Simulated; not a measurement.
**BCl2 (doublet): one geometry, many settings**

What do other methods and options give for BCl2 (doublet) at this geometry, and how long do they take?

Computed with an electronic-structure code, Gaussian basis. Level: the settings change from run to run.

20 further runs of the same task are left out: 9 that didn't finish, 11 set aside as unsound or not needed. Runs told in other sessions of the task aren't counted.

## 1. What is computed

The geometry is a PBE0/def2-TZVP stationary point (not a proven minimum) of the parent state, kept for this charge and spin.

3 atoms, charge 0, spin multiplicity 2.

Atoms are counted from 1 here; the program's logs count them from 0.

Bond lengths: B1–Cl2 1.837 Å, B1–Cl3 1.837 Å. Angles: Cl2–B1–Cl3 89.7°.

## 2. HF (ROHF)/def2-SVP

in.yaml

```yaml
crystal:
  periodic: [false, false, false]
  atoms:
    - {symbol: B, position_ang: [0.000000, -1.130054, 0.000000]}
    - {symbol: Cl, position_ang: [0.000000, 0.172299, -1.295539]}
    - {symbol: Cl, position_ang: [0.000000, 0.172299, 1.295539]}
basis:
  gaussian: {orbitals: def2-SVP}
magnetization: {spin_polarized: false, initial_magnetization: 1}
hamiltonian: {xc: hf}
scf: {lower_state_search: off}
output: {forces: true, orbitals: {seedname: orbitals}}
```

Run with:

```console
$ dft run in.yaml --threads 1 --pin off --events-out ev --progress --plain --max-ram 2393MiB
```

What it wrote:

```text
Functional definition: HF
  name "HF"
  cite "Fock, Z. Phys. 61, 126 (1930) doi:10.1007/BF01340294"
  parent pbe
  exchange = exact_x
  correlation = 0
these checks for a lower state are left out or cut short: stability, starts, cluster_reference, orbital_swaps, neighbouring_geometries, increment
468 factors; integrals over basis functions are off by at most 8.9e-4 eV
mean field evaluation 1: about -25667.4620 eV, gradient 1.8e1 eV
mean field evaluation 2: about -25667.5393 eV, gradient 1.8e1 eV
mean field evaluation 4: about -25669.3557 eV, gradient 2.4e0 eV
mean field evaluation 8: about -25669.4359 eV, gradient 1.2e-1 eV
mean field -25669.43602176 eV, -943.3343744310 hartree, gradient 2.4e-6 eV, S^2 0.750000; 0 other end points of the search recorded, 0 dependent functions left out
the calculation of the forces begins
reference -25669.43602176 eV, -943.3343744310 hartree; 20, 19 occupied and 30, 31 virtual orbitals, 468 factors
Total energy: -25669.43602176 eV, -943.3343744310 hartree
Atom 0 at     0.000000    -1.130054     0.000000 Å, force    -0.000000     5.088713    -0.000000 eV/Å
Atom 1 at     0.000000     0.172299    -1.295539 Å, force     0.000000    -2.544357    -2.447137 eV/Å
Atom 2 at     0.000000     0.172299     1.295539 Å, force    -0.000000    -2.544357     2.447137 eV/Å
Dipole moment:     0.000000    -0.336416    -0.000000 e Å
Checks for a lower state left out: stability, starts, cluster_reference, orbital_swaps, neighbouring_geometries, increment
```

Wall time 0.3 s (1 thread of Arm Neoverse V2, shared host).

## 3. MP2 on ROHF/6-31G

in.yaml, as its differences from that of step 2:

```diff
@@ -7,6 +7,4 @@
 basis:
-  gaussian: {orbitals: def2-SVP}
+  gaussian: {orbitals: 6-31G}
 magnetization: {spin_polarized: false, initial_magnetization: 1}
-hamiltonian: {xc: hf}
-scf: {lower_state_search: off}
-output: {forces: true, orbitals: {seedname: orbitals}}
+correlation: {method: mp2, electrons: valence}
```

Same command.

What it wrote:

```text
Functional definition: HF
  name "HF"
  cite "Fock, Z. Phys. 61, 126 (1930) doi:10.1007/BF01340294"
  parent pbe
  exchange = exact_x
  correlation = 0
407 factors; integrals over basis functions are off by at most 1.4e-4 eV
mean field evaluation 1: about -25672.7620 eV, gradient 1.9e1 eV
mean field evaluation 2: about -25672.8913 eV, gradient 1.9e1 eV
mean field evaluation 4: about -25675.0394 eV, gradient 2.3e0 eV
mean field evaluation 8: about -25675.1196 eV, gradient 1.2e-1 eV
mean field -25675.11976552 eV, -943.5432481616 hartree, gradient 3.5e-6 eV, S^2 0.750000; 0 other end points of the search recorded, 0 dependent functions left out
mean field evaluation 16: about -25672.7364 eV, gradient 1.4e1 eV
11 core orbitals not correlated: weight in the atoms' cores, before any rotation towards them, 1.000 or more for the frozen orbitals, at most 0.000 for the correlated occupied ones
reference -25675.11976552 eV, -943.5432481616 hartree; 9, 8 occupied and 15, 16 virtual orbitals, 407 factors
second order -3.33025201 eV of doubles, -0.02080773 eV of singles
Total energy: -25678.47082526 eV, -943.6663973355 hartree
```

Run time: 0.27 s. Hardware: 1 thread of Arm Neoverse V2, shared host.

## 4. BCCD on ROHF/6-31G

in.yaml, as its differences from that of step 3:

```diff
@@ -9,2 +9,3 @@
 magnetization: {spin_polarized: false, initial_magnetization: 1}
-correlation: {method: mp2, electrons: valence}
+correlation: {method: bccd, electrons: all}
+output: {forces: true}
```

Same command.

What it wrote, shortened:

```text
Functional definition: HF
  name "HF"
  cite "Fock, Z. Phys. 61, 126 (1930) doi:10.1007/BF01340294"
  parent pbe
[...]
407 factors; integrals over basis functions are off by at most 1.4e-4 eV
[...]
mean field -25675.11976552 eV, -943.5432481616 hartree, gradient 3.5e-6 eV, S^2 0.750000; 1 other end points of the search recorded, 0 dependent functions left out
determinant -25675.11976552 eV, -943.5432481616 hartree, with singles and doubles -25679.13819101 eV, -943.6909225747 hartree
determinant -25671.72557125 eV, -943.4185138228 hartree, with singles and doubles -25676.31763059 eV, -943.5872688909 hartree
reference -25675.11976552 eV, -943.5432481616 hartree; 20, 19 occupied and 15, 16 virtual orbitals, 407 factors
second order -3.50872384 eV of doubles, -0.02083603 eV of singles
cycle   1  -3.98797316 eV  change    3.0e-2 eV  update   1.9e-2
[...]
cycle  10  -3.97466296 eV  change    1.5e-6 eV  update   1.0e-6
[...]
Total energy: -25679.09442848 eV, -943.6893143313 hartree
Atom 0 at     0.000000    -1.130054     0.000000 Å, force     0.000000     2.757644    -0.000000 eV/Å
Atom 1 at     0.000000     0.172299    -1.295539 Å, force    -0.000000    -1.378822    -4.128173 eV/Å
Atom 2 at     0.000000     0.172299     1.295539 Å, force    -0.000000    -1.378822     4.128173 eV/Å
Dipole moment:    -0.000000    -0.343112    -0.000000 e Å
```

Wall time 7 s (1 thread of Arm Neoverse V2, shared host).

From the report: correlation -3.9747 eV; largest double amplitude 0.04.

## 5. CCSD(T) on UHF/cc-pVDZ

in.yaml

```yaml
crystal:
  periodic: [false, false, false]
  atoms:
    - {symbol: B, position_ang: [0.000000, -1.130054, 0.000000]}
    - {symbol: Cl, position_ang: [0.000000, 0.172299, -1.295539]}
    - {symbol: Cl, position_ang: [0.000000, 0.172299, 1.295539]}
basis:
  gaussian: {orbitals: cc-pVDZ, point_charges: [{charge: 1.00, position_ang: [4.057, 0.476, 0.829]}]}
magnetization: {spin_polarized: true, initial_magnetization: 1}
correlation: {method: ccsd_t, electrons: valence}
output: {forces: true}
```

The command is unchanged.

What it wrote, shortened:

```text
Functional definition: HF
  name "HF"
  cite "Fock, Z. Phys. 61, 126 (1930) doi:10.1007/BF01340294"
  parent pbe
[...]
523 factors; integrals over basis functions are off by at most 1.1e-3 eV
[...]
mean field -25678.27636511 eV, -943.6592510568 hartree, gradient 3.5e-6 eV, S^2 0.754953; 1 other end points of the search recorded, 0 dependent functions left out
determinant -25678.27636511 eV, -943.6592510568 hartree, with singles and doubles -25688.01665971 eV, -944.0172002814 hartree
determinant -25675.13698412 eV, -943.5438809335 hartree, with singles and doubles -25685.44931505 eV, -943.9228521053 hartree
11 core orbitals not correlated: weight in the atoms' cores, before any rotation towards them, 1.000 or more for the frozen orbitals, at most 0.000 for the correlated occupied ones
reference -25678.27636511 eV, -943.6592510568 hartree; 9, 8 occupied and 30, 31 virtual orbitals, 523 factors
second order -8.97708494 eV of doubles, -0.00000000 eV of singles
cycle   1  -9.74068457 eV  change   -3.9e-4 eV  update   7.9e-4
[...]
cycle  10  -9.74106311 eV  change   -8.6e-7 eV  update   1.1e-6
perturbative correction -0.28469364 eV, -0.0104622983 hartree
[...]
Total energy: -25688.30212185 eV, -944.0276908215 hartree
Atom 0 at     0.000000    -1.130054     0.000000 Å, force    -0.112520     4.183495    -0.224502 eV/Å
Atom 1 at     0.000000     0.172299    -1.295539 Å, force     0.043825    -2.212024    -2.522511 eV/Å
Atom 2 at     0.000000     0.172299     1.295539 Å, force     0.127414    -2.003196     2.732319 eV/Å
Dipole moment:    -0.151497    -0.198943    -0.055316 e Å
```

Run time: 6 s. Hardware: 1 thread of Arm Neoverse V2, shared host.

From the report: ⟨S²⟩ of the determinant 0.755 (pure doublet: 0.75); correlation -10.0258 eV; T1 0.018; largest double amplitude 0.03.

## 6. MP2 on UHF/6-31G

in.yaml

```yaml
crystal:
  periodic: [false, false, false]
  atoms:
    - {symbol: B, position_ang: [0.000000, -1.130054, 0.000000]}
    - {symbol: Cl, position_ang: [0.000000, 0.172299, -1.295539]}
    - {symbol: Cl, position_ang: [0.000000, 0.172299, 1.295539]}
basis:
  gaussian: {orbitals: 6-31G}
magnetization: {spin_polarized: true, initial_magnetization: 1}
correlation: {method: mp2, electrons: all}
```

Same command.

What it wrote:

```text
Functional definition: HF
  name "HF"
  cite "Fock, Z. Phys. 61, 126 (1930) doi:10.1007/BF01340294"
  parent pbe
  exchange = exact_x
  correlation = 0
407 factors; integrals over basis functions are off by at most 1.4e-4 eV
mean field evaluation 1: about -25672.7364 eV, gradient 1.4e1 eV
mean field evaluation 2: about -25672.8665 eV, gradient 1.4e1 eV
mean field evaluation 4: about -25675.0243 eV, gradient 2.1e0 eV
mean field evaluation 8: about -25675.1534 eV, gradient 1.5e-1 eV
mean field evaluation 16: about -25675.1542 eV, gradient 1.9e-6 eV
mean field -25675.15419955 eV, -943.5445135890 hartree, gradient 1.9e-6 eV, S^2 0.755826; 0 other end points of the search recorded, 0 dependent functions left out
reference -25675.15419955 eV, -943.5445135890 hartree; 20, 19 occupied and 15, 16 virtual orbitals, 407 factors
second order -3.50780568 eV of doubles, -0.00000000 eV of singles
Total energy: -25678.66200523 eV, -943.6734230700 hartree
```

It took 0.24 s on 1 thread of Arm Neoverse V2, shared host.

From the report: ⟨S²⟩ of the determinant 0.756 (pure doublet: 0.75).

## 7. CCSD/6-31G

in.yaml, as its differences from that of step 6:

```diff
@@ -8,3 +8,4 @@
   gaussian: {orbitals: 6-31G}
-magnetization: {spin_polarized: true, initial_magnetization: 1}
-correlation: {method: mp2, electrons: all}
+magnetization: {spin_polarized: false, initial_magnetization: 1}
+hamiltonian: {xc: {name: B3LYP}}
+correlation: {method: ccsd, electrons: valence}
```

Same command.

What it wrote, shortened:

```text
Functional definition: B3LYP
  name "B3LYP"
  cite "Stephens, Devlin, Chabalowski & Frisch, J. Phys. Chem. 98, 11623 (1994) doi:10.1021/j100096a001"
  cite "Becke, Phys. Rev. A 38, 3098 (1988) doi:10.1103/PhysRevA.38.3098"
  cite "Lee, Yang & Parr, Phys. Rev. B 37, 785 (1988) doi:10.1103/PhysRevB.37.785"
  cite "Vosko, Wilk & Nusair, Can. J. Phys. 58, 1200 (1980) doi:10.1139/p80-159"
[...]
407 factors; integrals over basis functions are off by at most 1.4e-4 eV
[...]
mean field -25718.52512830 eV, -945.1383658224 hartree, gradient 2.3e-6 eV, S^2 0.750000; 0 other end points of the search recorded, 0 dependent functions left out
11 core orbitals not correlated: weight in the atoms' cores, before any rotation towards them, 1.000 or more for the frozen orbitals, at most 0.000 for the correlated occupied ones
reference -25674.68660803 eV, -943.5273299176 hartree; 9, 8 occupied and 15, 16 virtual orbitals, 407 factors
second order -3.66098251 eV of doubles, -0.30855810 eV of singles
cycle   1  -3.90590222 eV  change    3.6e-2 eV  update   1.0e-1
[...]
cycle  10  -4.15514198 eV  change   -4.4e-6 eV  update   1.0e-5
Total energy: -25678.84175002 eV, -943.6800285690 hartree
```

Wall time 1.3 s (1 thread of Arm Neoverse V2, shared host).

From the report: correlation -4.1551 eV; T1 0.016; largest double amplitude 0.04. The orbitals are Kohn-Sham ones, so correlation energy and T1 don't compare with those on Hartree-Fock orbitals.

## 8. BCCD(T) on ROHF/6-31G

in.yaml, as its differences from that of step 7:

```diff
@@ -9,3 +9,3 @@
 magnetization: {spin_polarized: false, initial_magnetization: 1}
-hamiltonian: {xc: {name: B3LYP}}
-correlation: {method: ccsd, electrons: valence}
+correlation: {method: bccd_t, electrons: all}
+scf: {lower_state_search: off}
```

Same command.

What it wrote, shortened:

```text
Functional definition: HF
  name "HF"
  cite "Fock, Z. Phys. 61, 126 (1930) doi:10.1007/BF01340294"
  parent pbe
[...]
407 factors; integrals over basis functions are off by at most 1.4e-4 eV
[...]
mean field -25675.11976552 eV, -943.5432481616 hartree, gradient 3.5e-6 eV, S^2 0.750000; 0 other end points of the search recorded, 0 dependent functions left out
reference -25675.11976552 eV, -943.5432481616 hartree; 20, 19 occupied and 15, 16 virtual orbitals, 407 factors
second order -3.50872384 eV of doubles, -0.02083603 eV of singles
cycle   1  -3.77004917 eV  change   -2.4e-1 eV  update   8.8e-2
[...]
cycle  10  -3.97465952 eV  change    1.1e-5 eV  update   1.5e-5
perturbative correction -0.18864604 eV, -0.0069326140 hartree
Total energy: -25679.28307108 eV, -943.6962468188 hartree
Checks for a lower state left out: stability, starts, cluster_reference, orbital_swaps, neighbouring_geometries, increment
```

Run time: 1.5 s. Hardware: 1 thread of Arm Neoverse V2, shared host.

From the report: correlation -4.1633 eV; largest double amplitude 0.04.

## 9. MP2 on ROHF/cc-pVDZ

in.yaml, as its differences from that of step 8:

```diff
@@ -7,5 +7,4 @@
 basis:
-  gaussian: {orbitals: 6-31G}
+  gaussian: {orbitals: cc-pVDZ}
 magnetization: {spin_polarized: false, initial_magnetization: 1}
-correlation: {method: bccd_t, electrons: all}
-scf: {lower_state_search: off}
+correlation: {method: mp2, electrons: valence}
```

The command is unchanged.

What it wrote:

```text
Functional definition: HF
  name "HF"
  cite "Fock, Z. Phys. 61, 126 (1930) doi:10.1007/BF01340294"
  parent pbe
  exchange = exact_x
  correlation = 0
523 factors; integrals over basis functions are off by at most 1.1e-3 eV
mean field evaluation 1: about -25676.1083 eV, gradient 1.8e1 eV
mean field evaluation 2: about -25676.1913 eV, gradient 1.8e1 eV
mean field evaluation 4: about -25678.0791 eV, gradient 2.4e0 eV
mean field evaluation 8: about -25678.1719 eV, gradient 1.3e-1 eV
mean field evaluation 16: about -25672.0462 eV, gradient 2.8e1 eV
mean field evaluation 32: about -25672.0462 eV, gradient 2.8e1 eV
mean field -25678.17204626 eV, -943.6554174101 hartree, gradient 2.3e-6 eV, S^2 0.750000; 3 other end points of the search recorded, 0 dependent functions left out
11 core orbitals not correlated: weight in the atoms' cores, before any rotation towards them, 1.000 or more for the frozen orbitals, at most 0.000 for the correlated occupied ones
reference -25678.17204626 eV, -943.6554174101 hartree; 9, 8 occupied and 30, 31 virtual orbitals, 523 factors
second order -8.98952428 eV of doubles, -0.02465635 eV of singles
Total energy: -25687.18622690 eV, -943.9866824383 hartree
```

Run time: 0.81 s. Hardware: 1 thread of Arm Neoverse V2, shared host.

## 10. CISD/cc-pVDZ

in.yaml, as its differences from that of step 9:

```diff
@@ -7,4 +7,5 @@
 basis:
-  gaussian: {orbitals: cc-pVDZ}
+  gaussian: {orbitals: cc-pVDZ, point_charges: [{charge: 1.00, position_ang: [2.598, 0.007, 0.429]}]}
 magnetization: {spin_polarized: false, initial_magnetization: 1}
-correlation: {method: mp2, electrons: valence}
+hamiltonian: {pseudopotentials: {relativity: scalar}}
+correlation: {active_space: {ras: {orbitals: [8, 1, 30], electrons: 17, max_holes: 2, max_particles: 2}, fixed_orbitals: true}}
```

The command is unchanged.

What it wrote:

```text
Functional definition: HF
  name "HF"
  cite "Fock, Z. Phys. 61, 126 (1930) doi:10.1007/BF01340294"
  parent pbe
  exchange = exact_x
  correlation = 0
521 factors; integrals over basis functions are off by at most 1.1e-3 eV
mean field evaluation 1: about -25744.1999 eV, gradient 1.8e1 eV
mean field evaluation 2: about -25744.2902 eV, gradient 1.8e1 eV
mean field evaluation 4: about -25746.1336 eV, gradient 2.4e0 eV
mean field evaluation 8: about -25746.2300 eV, gradient 1.6e-1 eV
mean field evaluation 16: about -25743.2221 eV, gradient 4.0e0 eV
mean field -25746.23032182 eV, -946.1565129052 hartree, gradient 6.9e-6 eV, S^2 0.750000; 1 other end points of the search recorded, 0 dependent functions left out
reference -25746.23032182 eV, -946.1565129052 hartree; 20, 19 occupied and 30, 31 virtual orbitals, 521 factors
state -25755.02424399 eV, -946.4796835842 hartree
Total energy: -25755.02424399 eV, -946.4796835842 hartree
Relativity: scalar
```

It took 6 s on 1 thread of Arm Neoverse V2, shared host.

From the report: 149,199 determinants.

## 11. The runs in one table

Where basis and cores are those of an earlier UCCSDT(Q)/cc-pVDZ run (-25688.3000 eV), and the records show the same count of frozen orbitals and kind of state, the miss against it is given; a blank cell means that this couldn't be shown.

```tsv
level	correlated	functions	energy (eV)	from UCCSDT(Q) (meV)	time
HF (ROHF)/def2-SVP		50	-25669.4360		0.3 s
MP2 on ROHF/6-31G	valence	35	-25678.4708		0.27 s
BCCD on ROHF/6-31G	all	35	-25679.0944		7 s
CCSD(T) on UHF/cc-pVDZ (beside a point charge)	valence	50	-25688.3021		6 s
MP2 on UHF/6-31G	all	35	-25678.6620		0.24 s
CCSD/6-31G (on B3LYP orbitals)	valence	35	-25678.8418		1.3 s
BCCD(T) on ROHF/6-31G	all	35	-25679.2831		1.5 s
MP2 on ROHF/cc-pVDZ	valence	50	-25687.1862	1113.7	0.81 s
CISD/cc-pVDZ (beside a point charge, relativity set)	outside noble gas	50	-25755.0242		6 s
```

## 12. Summary of results

| quantity | value |
| --- | --- |
| runs | 9 |
| quickest | MP2 on UHF/6-31G, 0.24 s |
| slowest | BCCD on ROHF/6-31G, 7 s |

**Reading.** Total energies in different bases, with other cores or another treatment of relativity can't be set against each other. BCCD on ROHF/6-31G took 29 times as long as MP2 on UHF/6-31G; the jobs differ in more than the method.
